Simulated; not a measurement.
According to the unnamed program at the HSE06 level (PAW), TiPbO3 in the cubic perovskite structure (Pm-3m) relaxes to a = 3.923 Å. Ti has 6 nearest neighbours from 1.96 Å (octahedral); Pb has 12 nearest neighbours from 2.77 Å (cuboctahedral).

It is gapped at this level: 2.72 eV (smallest direct gap 2.73 eV). The valence maximum lies at X and the conduction minimum at Γ. Gap from HSE06 with spin–orbit coupling: 2.67 eV (at the special points and the edges found without it).

The bulk modulus is 198 GPa. Bader charges are Ti +2.43, Pb +1.49, O -1.30 e.

Measured, for comparison: a (Å) 3.930 [extrapolated to 0 K, as the cubic phase exists only at high temperature; as given in D. I. Bilc, R. Orlando, R. Shaltaf et al., Physical Review B (2008), arXiv:0805.0753] against 3.923. The calculation is for a static lattice.

This is a known high-temperature phase of the composition, computed here at zero pressure and temperature. The HSE06 relaxation kept the symmetry of its start; its stability against distortions is not shown here. No spin polarisation was allowed. The hybrid was solved on a coarse mesh, the path and, where they were found, the r²SCAN edge points; its band edges are the extreme levels among these. Spin–orbit coupling is left out wherever it is not named.

Potentials: the earlier of the program's two PAW sets. The files were generated under PBE; for other functionals the program regenerates the frozen cores, and for LDA and PBEsol the local potential too.
